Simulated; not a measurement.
**B₂H (doublet): correlated methods under varied settings at scale of all distances = 0.882**

What do other methods and options give for B₂H (doublet) at this geometry, and how long do they take?

Method: the settings change from run to run; program: unnamed code, Gaussian basis.

11 further runs of the same task are left out: 9 that didn't finish, 2 set aside as unsound or not needed.

### Step 1. What is computed

The geometry derives from a PBE0/def2-TZVP stationary point (not a proven minimum). All distances are scaled together.

3 atoms, charge 0, spin multiplicity 2.

Atoms are counted from 1 here; the program's logs count them from 0.

Bond lengths: B1–B2 1.343 Å, B1–H3 1.039 Å. Angles: B2–B1–H3 180.0°.

### Step 2. CCSD(T)/6-31G

in.yaml

```yaml
crystal:
  periodic: [false, false, false]
  atoms:
    - {symbol: B, position_ang: [0.000000, 0.000000, 0.101509]}
    - {symbol: B, position_ang: [0.000000, 0.000000, -1.241523]}
    - {symbol: H, position_ang: [0.000000, 0.000000, 1.140014]}
basis:
  gaussian: {orbitals: 6-31G}
magnetization: {spin_polarized: true, initial_magnetization: 1}
hamiltonian: {xc: {name: B3LYP}}
correlation: {method: ccsd_t, electrons: all}
scf: {lower_state_search: off}
output: {forces: true}
```

On the command line:

```sh
$ dft run in.yaml --threads 1 --pin off --events-out ev --progress --plain --max-ram 2393MiB
```

The log of the run, cut to the lines that bear on the results:

```text
Functional definition: B3LYP
  name "B3LYP"
  cite "Stephens, Devlin, Chabalowski & Frisch, J. Phys. Chem. 98, 11623 (1994) doi:10.1021/j100096a001"
  cite "Becke, Phys. Rev. A 38, 3098 (1988) doi:10.1103/PhysRevA.38.3098"
  cite "Lee, Yang & Parr, Phys. Rev. B 37, 785 (1988) doi:10.1103/PhysRevB.37.785"
  cite "Vosko, Wilk & Nusair, Can. J. Phys. 58, 1200 (1980) doi:10.1139/p80-159"
[...]
284 factors; integrals over basis functions are off by at most 1.6e-4 eV
[...]
mean field -1361.26985705 eV, -50.0257445447 hartree, gradient 1.0e-6 eV, S^2 1.750315; 0 other end points of the search recorded, 0 dependent functions left out
reference -1352.30383231 eV, -49.6962492130 hartree; 6, 5 occupied and 14, 15 virtual orbitals, 284 factors
second order -1.76162359 eV of doubles, -0.09617135 eV of singles
cycle   1  -2.21897205 eV  change   -3.6e-1 eV  update   5.6e-2
[...]
cycle  21  -2.80273544 eV  change   -4.5e-7 eV  update   2.5e-7
perturbative correction -0.36230336 eV, -0.0133144030 hartree
[...]
Total energy: -1355.46887112 eV, -49.8125622438 hartree
Atom 0 at     0.000000     0.000000     0.101509 Å, force    -0.000000    -0.000000     4.762065 eV/Å
Atom 1 at     0.000000     0.000000    -1.241523 Å, force     0.000000     0.000000   -10.434025 eV/Å
Atom 2 at     0.000000     0.000000     1.140014 Å, force    -0.000000    -0.000000     5.671960 eV/Å
Dipole moment:     0.000000    -0.000000     0.132423 e Å
Checks for a lower state left out: starts, cluster_reference, orbital_swaps, neighbouring_geometries, increment
```

It took 1.8 s on 1 thread of Arm Neoverse V1, shared host.

From the report: ⟨S²⟩ of the determinant 1.750 (pure doublet: 0.75); correlation -3.1650 eV; T1 0.011; largest double amplitude 0.50. The determinant is far from a pure spin state, so its energy mixes those of several spin states (harmless only where they are near-degenerate, as at dissociation). The orbitals are Kohn-Sham ones, so correlation energy and T1 don't compare with those on Hartree-Fock orbitals.

### Step 3. BCCD(T) on ROHF/def2-SVPD

in.yaml

```yaml
crystal:
  periodic: [false, false, false]
  atoms:
    - {symbol: B, position_ang: [0.000000, 0.000000, 0.101509]}
    - {symbol: B, position_ang: [0.000000, 0.000000, -1.241523]}
    - {symbol: H, position_ang: [0.000000, 0.000000, 1.140014]}
basis:
  gaussian: {orbitals: def2-SVPD}
magnetization: {spin_polarized: false, initial_magnetization: 1}
correlation: {method: bccd_t, electrons: outside_noble_gas}
scf: {lower_state_search: off}
output: {forces: true}
```

Launched as before.

The log of the run, cut to the lines that bear on the results:

```text
Functional definition: HF
  name "HF"
  cite "Fock, Z. Phys. 61, 126 (1930) doi:10.1007/BF01340294"
  parent pbe
[...]
479 factors; integrals over basis functions are off by at most 1.4e-3 eV
[...]
mean field -1350.72827675 eV, -49.6383486141 hartree, gradient 1.8e-6 eV, S^2 0.750000; 2 other end points of the search recorded, 0 dependent functions left out
2 core orbitals not correlated: weight in the atoms' cores, before any rotation towards them, 1.000 or more for the frozen orbitals, at most 0.000 for the correlated occupied ones
reference -1350.72827675 eV, -49.6383486141 hartree; 4, 3 occupied and 42, 43 virtual orbitals, 479 factors
second order -3.12768664 eV of doubles, -0.02765596 eV of singles
cycle   1  -3.73667689 eV  change   -5.8e-1 eV  update   6.4e-2
[...]
cycle  18  -4.01586471 eV  change    9.1e-7 eV  update   6.2e-7
perturbative correction -0.14920444 eV, -0.0054831621 hartree
[...]
Total energy: -1354.89334590 eV, -49.7914120822 hartree
Atom 0 at     0.000000     0.000000     0.101509 Å, force    -0.000000     0.000000     5.629260 eV/Å
Atom 1 at     0.000000     0.000000    -1.241523 Å, force     0.000000    -0.000000   -11.314318 eV/Å
Atom 2 at     0.000000     0.000000     1.140014 Å, force     0.000000    -0.000000     5.685058 eV/Å
Dipole moment:     0.000000    -0.000000     0.094608 e Å
Checks for a lower state left out: starts, cluster_reference, orbital_swaps, neighbouring_geometries, increment
```

Run time: 4.2 s. Hardware: 1 thread of Arm Neoverse V1, shared host.

From the report: correlation -4.1651 eV; largest double amplitude 0.17.

### Step 4. CASCI(1,7)/cc-pVDZ

Changes to in.yaml since step 3:

```diff
@@ -7,6 +7,5 @@
 basis:
-  gaussian: {orbitals: def2-SVPD}
+  gaussian: {orbitals: cc-pVDZ}
 magnetization: {spin_polarized: false, initial_magnetization: 1}
-correlation: {method: bccd_t, electrons: outside_noble_gas}
-scf: {lower_state_search: off}
+correlation: {active_space: {window: {electrons: 1, orbitals: 7}, fixed_orbitals: true}}
 output: {forces: true}
```

Launched as before.

The log of the run, cut to the lines that bear on the results:

```text
Functional definition: HF
  name "HF"
  cite "Fock, Z. Phys. 61, 126 (1930) doi:10.1007/BF01340294"
  parent pbe
[...]
308 factors; integrals over basis functions are off by at most 1.1e-3 eV
[...]
mean field -1351.92815908 eV, -49.6824434764 hartree, gradient 1.4e-6 eV, S^2 0.750000; 14 other end points of the search recorded, 0 dependent functions left out
reference -1351.92815908 eV, -49.6824434764 hartree; 6, 5 occupied and 27, 28 virtual orbitals, 308 factors
state -1351.92815908 eV, -49.6824434764 hartree
[...]
Total energy: -1351.92815908 eV, -49.6824434764 hartree
Atom 0 at     0.000000     0.000000     0.101509 Å, force     0.000000    -0.000000     5.159892 eV/Å
Atom 1 at     0.000000     0.000000    -1.241523 Å, force     0.000000     0.000000   -10.798487 eV/Å
Atom 2 at     0.000000     0.000000     1.140014 Å, force    -0.000000     0.000000     5.638595 eV/Å
Dipole moment:    -0.000000    -0.000000     0.085486 e Å
```

Wall time 0.42 s (1 thread of Arm Neoverse V1, shared host).

From the report: 4 determinants; active occupations 1.00, 0.00, 0.00, 0.00, 0.00, 0.00, 0.00. With so small a space the active step adds no correlation: the energy is the mean field's.

### Step 5. MP2 on UHF/aug-cc-pVDZ

in.yaml

```yaml
crystal:
  periodic: [false, false, false]
  atoms:
    - {symbol: B, position_ang: [0.000000, 0.000000, 0.101509]}
    - {symbol: B, position_ang: [0.000000, 0.000000, -1.241523]}
    - {symbol: H, position_ang: [0.000000, 0.000000, 1.140014]}
basis:
  gaussian: {orbitals: aug-cc-pVDZ}
magnetization: {spin_polarized: true, initial_magnetization: 1}
correlation: {method: mp2, electrons: valence}
```

Same command.

The log of the run, cut to the lines that bear on the results:

```text
Functional definition: HF
  name "HF"
  cite "Fock, Z. Phys. 61, 126 (1930) doi:10.1007/BF01340294"
  parent pbe
[...]
543 factors; integrals over basis functions are off by at most 9.7e-4 eV
[...]
mean field -1353.17023181 eV, -49.7280888074 hartree, gradient 1.4e-6 eV, S^2 1.763346; 15 other end points of the search recorded, 0 dependent functions left out
2 core orbitals not correlated: weight in the atoms' cores, before any rotation towards them, 1.000 or more for the frozen orbitals, at most 0.000 for the correlated occupied ones
reference -1353.17023181 eV, -49.7280888074 hartree; 4, 3 occupied and 49, 50 virtual orbitals, 543 factors
second order -2.62406860 eV of doubles, -0.00000000 eV of singles
Total energy: -1355.79430041 eV, -49.8245215498 hartree
```

It took 1.6 s on 1 thread of Arm Neoverse V1, shared host.

From the report: ⟨S²⟩ of the determinant 1.763 (pure doublet: 0.75). The determinant is far from a pure spin state, so its energy mixes those of several spin states (harmless only where they are near-degenerate, as at dissociation).

### Step 6. MP2 on ROHF/6-31G

in.yaml

```yaml
crystal:
  periodic: [false, false, false]
  atoms:
    - {symbol: B, position_ang: [0.000000, 0.000000, 0.101509]}
    - {symbol: B, position_ang: [0.000000, 0.000000, -1.241523]}
    - {symbol: H, position_ang: [0.000000, 0.000000, 1.140014]}
basis:
  gaussian: {orbitals: 6-31G}
magnetization: {spin_polarized: false, initial_magnetization: 1}
correlation: {method: mp2, electrons: outside_noble_gas}
accuracy: high
```

Launched as before.

The log of the run, cut to the lines that bear on the results:

```text
Functional definition: HF
  name "HF"
  cite "Fock, Z. Phys. 61, 126 (1930) doi:10.1007/BF01340294"
  parent pbe
[...]
452 factors; integrals over basis functions are off by at most 2.5e-9 eV
[...]
mean field -1351.43439722 eV, -49.6642980626 hartree, gradient 1.0e-8 eV, S^2 0.750000; 15 other end points of the search recorded, 0 dependent functions left out
[...]
unrestricted determinant -1352.44802032 eV, -49.7015480247 hartree, S^2 1.7509
2 core orbitals not correlated: weight in the atoms' cores, before any rotation towards them, 1.000 or more for the frozen orbitals, at most 0.000 for the correlated occupied ones
reference -1351.43439722 eV, -49.6642980626 hartree; 4, 3 occupied and 14, 15 virtual orbitals, 452 factors
second order -1.86501797 eV of doubles, -0.02254218 eV of singles
Total energy: -1353.32195736 eV, -49.7336646186 hartree
```

It took 0.42 s on 1 thread of Arm Neoverse V1, shared host.

### Step 7. NEVPT2(3,6)/STO-3G

Changes to in.yaml since step 6:

```diff
@@ -7,5 +7,5 @@
 basis:
-  gaussian: {orbitals: 6-31G}
+  gaussian: {orbitals: STO-3G}
 magnetization: {spin_polarized: false, initial_magnetization: 1}
-correlation: {method: mp2, electrons: outside_noble_gas}
+correlation: {method: sc_nevpt2, electrons: all, active_space: {window: {electrons: 3, orbitals: 6}, states: [{multiplicity: 2, weights: [1, 0.5, 0.5]}], root: 2}}
 accuracy: high
```

Same command.

The log of the run, cut to the lines that bear on the results:

```text
Functional definition: HF
  name "HF"
  cite "Fock, Z. Phys. 61, 126 (1930) doi:10.1007/BF01340294"
  parent pbe
[...]
169 factors; integrals over basis functions are off by at most 1.4e-8 eV
[...]
mean field -1333.54517506 eV, -49.0068812740 hartree, gradient 1.2e-8 eV, S^2 0.750000; 14 other end points of the search recorded, 0 dependent functions left out
reference -1333.54517506 eV, -49.0068812740 hartree; 6, 5 occupied and 5, 6 virtual orbitals, 169 factors
state -1334.84468585 eV, -49.0546374147 hartree
state -1334.84468585 eV, -49.0546374147 hartree
state -1334.34876632 eV, -49.0364127080 hartree
state -1334.84468585 eV, -49.0546374147 hartree; corrected -1335.63783998 eV, -49.0837852913 hartree
state -1334.84468585 eV, -49.0546374147 hartree; corrected -1335.63783998 eV, -49.0837852913 hartree
state -1334.34876632 eV, -49.0364127080 hartree; corrected -1335.13800163 eV, -49.0654165710 hartree
an earlier search ended where averaged states of different weights were degenerate, so these states were given the mean of their weights and the orbitals were optimised with it
Total energy: -1335.13800163 eV, -49.0654165710 hartree
```

It took 0.33 s on 1 thread of Arm Neoverse V1, shared host.

From the report: 24 determinants; active occupations (of the averaged states) 1.00, 0.96, 0.96, 0.04, 0.04, 0.00.

### Step 8. HF/6-31G

in.yaml

```yaml
crystal:
  periodic: [false, false, false]
  atoms:
    - {symbol: B, position_ang: [0.000000, 0.000000, 0.101509]}
    - {symbol: B, position_ang: [0.000000, 0.000000, -1.241523]}
    - {symbol: H, position_ang: [0.000000, 0.000000, 1.140014]}
basis:
  gaussian: {orbitals: 6-31G}
magnetization: {spin_polarized: false, initial_magnetization: 1}
hamiltonian: {xc: hf, pseudopotentials: {relativity: none}}
output: {forces: true, orbitals: {seedname: orbitals}}
```

Same command.

The log of the run, cut to the lines that bear on the results:

```text
Functional definition: HF
  name "HF"
  cite "Fock, Z. Phys. 61, 126 (1930) doi:10.1007/BF01340294"
  parent pbe
[...]
284 factors; integrals over basis functions are off by at most 1.6e-4 eV
[...]
mean field -1351.43439111 eV, -49.6642978380 hartree, gradient 6.5e-6 eV, S^2 0.750000; 4 other end points of the search recorded, 0 dependent functions left out
[...]
reference -1351.43439111 eV, -49.6642978380 hartree; 6, 5 occupied and 14, 15 virtual orbitals, 284 factors
Total energy: -1351.43439111 eV, -49.6642978380 hartree
Atom 0 at     0.000000     0.000000     0.101509 Å, force     0.000000     0.000000     5.374365 eV/Å
Atom 1 at     0.000000     0.000000    -1.241523 Å, force    -0.000000    -0.000000   -10.493783 eV/Å
Atom 2 at     0.000000     0.000000     1.140014 Å, force     0.000000    -0.000000     5.119418 eV/Å
Dipole moment:    -0.000000    -0.000000     0.069938 e Å
```

Run time: 0.21 s. Hardware: 1 thread of Arm Neoverse V1, shared host.

### Step 9. CCSD(T) on ROHF/6-31G

Changes to in.yaml since step 8:

```diff
@@ -9,3 +9,4 @@
 magnetization: {spin_polarized: false, initial_magnetization: 1}
-hamiltonian: {xc: hf, pseudopotentials: {relativity: none}}
-output: {forces: true, orbitals: {seedname: orbitals}}
+correlation: {method: ccsd_t, electrons: outside_noble_gas}
+accuracy: high
+output: {forces: true}
```

Launched as before.

The log of the run, cut to the lines that bear on the results:

```text
Functional definition: HF
  name "HF"
  cite "Fock, Z. Phys. 61, 126 (1930) doi:10.1007/BF01340294"
  parent pbe
[...]
452 factors; integrals over basis functions are off by at most 2.5e-9 eV
[...]
mean field -1351.43439722 eV, -49.6642980626 hartree, gradient 1.0e-8 eV, S^2 0.750000; 15 other end points of the search recorded, 0 dependent functions left out
[...]
determinant -1351.43439722 eV, -49.6642980626 hartree, with singles and doubles -1354.01270050 eV, -49.7590489607 hartree
determinant -1350.24297338 eV, -49.6205140442 hartree, with singles and doubles -1353.57787563 eV, -49.7430694415 hartree
determinant -1350.19159971 eV, -49.6186260966 hartree, with singles and doubles -1353.23412961 eV, -49.7304370080 hartree
determinant -1349.99664569 eV, -49.6114616687 hartree, with singles and doubles -1352.64462999 eV, -49.7087732966 hartree
[...]
unrestricted determinant -1352.44802033 eV, -49.7015480249 hartree, S^2 1.7509
2 core orbitals not correlated: weight in the atoms' cores, before any rotation towards them, 1.000 or more for the frozen orbitals, at most 0.000 for the correlated occupied ones
reference -1351.43439722 eV, -49.6642980626 hartree; 4, 3 occupied and 14, 15 virtual orbitals, 452 factors
second order -1.86501797 eV of doubles, -0.02254218 eV of singles
cycle   1  -2.58785306 eV  change   -7.6e-7 eV  update   4.0e-6
[...]
cycle  20  -2.58785002 eV  change  -2.1e-11 eV  update  4.3e-10
perturbative correction -0.07226261 eV, -0.0026556020 hartree
[...]
Total energy: -1354.09450985 eV, -49.7620553986 hartree
Atom 0 at     0.000000     0.000000     0.101509 Å, force     0.000000    -0.000000     5.876856 eV/Å
Atom 1 at     0.000000     0.000000    -1.241523 Å, force    -0.000000     0.000000   -11.505567 eV/Å
Atom 2 at     0.000000     0.000000     1.140014 Å, force    -0.000000     0.000000     5.628711 eV/Å
Dipole moment:     0.000000    -0.000000     0.078409 e Å
```

Run time: 1.9 s. Hardware: 1 thread of Arm Neoverse V1, shared host.

From the report: correlation -2.6601 eV; T1 0.023; largest double amplitude 0.17.

### Step 10. MRCISD+Q(relaxed)(3,7)/6-31G

Changes to in.yaml since step 9:

```diff
@@ -9,4 +9,2 @@
 magnetization: {spin_polarized: false, initial_magnetization: 1}
-correlation: {method: ccsd_t, electrons: outside_noble_gas}
-accuracy: high
-output: {forces: true}
+correlation: {method: fic_mrcisd_q_relaxed, electrons: outside_noble_gas, active_space: {window: {electrons: 3, orbitals: 7}}}
```

Same command.

The log of the run, cut to the lines that bear on the results:

```text
Functional definition: HF
  name "HF"
  cite "Fock, Z. Phys. 61, 126 (1930) doi:10.1007/BF01340294"
  parent pbe
[...]
284 factors; integrals over basis functions are off by at most 1.6e-4 eV
[...]
mean field -1351.43439111 eV, -49.6642978380 hartree, gradient 1.9e-6 eV, S^2 0.750000; 14 other end points of the search recorded, 0 dependent functions left out
reference -1351.43439111 eV, -49.6642978380 hartree; 6, 5 occupied and 14, 15 virtual orbitals, 284 factors
state -1352.52131467 eV, -49.7042415423 hartree
contracted CI cycle   1: correlation 0.00000000 eV, 0.0000000000 hartree, residual 9.30e0 eV
contracted CI cycle   2: correlation -1.57658122 eV, -0.0579382911 hartree, residual 1.67e0 eV
contracted CI cycle   3: correlation -1.63475045 eV, -0.0600759709 hartree, residual 5.52e-1 eV
contracted CI cycle   4: correlation -1.64255345 eV, -0.0603627261 hartree, residual 2.13e-1 eV
contracted CI cycle   5: correlation -1.64376824 eV, -0.0604073687 hartree, residual 7.79e-2 eV
contracted CI cycle   6: correlation -1.64392610 eV, -0.0604131698 hartree, residual 4.45e-2 eV
contracted CI cycle   7: correlation -1.64397239 eV, -0.0604148710 hartree, residual 1.77e-2 eV
contracted CI cycle   8: correlation -1.64398673 eV, -0.0604153980 hartree, residual 1.34e-2 eV
contracted CI cycle   9: correlation -1.64399476 eV, -0.0604156931 hartree, residual 1.01e-2 eV
contracted CI cycle  10: correlation -1.64399830 eV, -0.0604158231 hartree, residual 5.00e-3 eV
contracted CI cycle  11: correlation -1.64399894 eV, -0.0604158468 hartree, residual 1.71e-3 eV
contracted CI cycle  12: correlation -1.64399901 eV, -0.0604158493 hartree, residual 5.25e-4 eV
state -1352.52131467 eV, -49.7042415423 hartree; corrected -1354.22932085 eV, -49.7670096115 hartree
Total energy: -1354.22932085 eV, -49.7670096115 hartree
```

Run time: 2.5 s. Hardware: 1 thread of Arm Neoverse V1, shared host.

From the report: 72 determinants; active occupations 1.06, 1.00, 0.88, 0.03, 0.03, 0.00, 0.00.

### Step 11. The runs in one table

Where basis and cores are those of an earlier FCI/6-31G run (-1354.2312 eV), and the state is the same kind, the miss against it is given.

| level | correlated | functions | energy (eV) | from FCI (meV) | time |
| --- | --- | --- | --- | --- | --- |
| CCSD(T)/6-31G (on B3LYP orbitals) | all | 20 | -1355.4689 |  | 1.8 s |
| BCCD(T) on ROHF/def2-SVPD | outside noble gas | 48 | -1354.8933 |  | 4.2 s |
| CASCI(1,7)/cc-pVDZ |  | 33 | -1351.9282 |  | 0.42 s |
| MP2 on UHF/aug-cc-pVDZ | valence | 55 | -1355.7943 |  | 1.6 s |
| MP2 on ROHF/6-31G | outside noble gas | 20 | -1353.3220 | 909.2 | 0.42 s |
| NEVPT2(3,6)/STO-3G (excited root 2 of an average) | all | 11 | -1335.1380 |  | 0.33 s |
| HF/6-31G |  | 20 | -1351.4344 |  | 0.21 s |
| CCSD(T) on ROHF/6-31G | outside noble gas | 20 | -1354.0945 | 136.7 | 1.9 s |
| MRCISD+Q(relaxed)(3,7)/6-31G | outside noble gas | 20 | -1354.2293 | 1.9 | 2.5 s |

### Step 12. Results

| quantity | value |
| --- | --- |
| runs | 9 |
| quickest | HF/6-31G, 0.21 s |
| slowest | BCCD(T) on ROHF/def2-SVPD, 4.2 s |

Total energies in different bases, with other cores or another treatment of relativity can't be set against each other. BCCD(T) on ROHF/def2-SVPD took 20 times as long as HF/6-31G; the jobs differ in more than the method. Among the correlated runs with a miss given, it spans +2 to +909 meV.
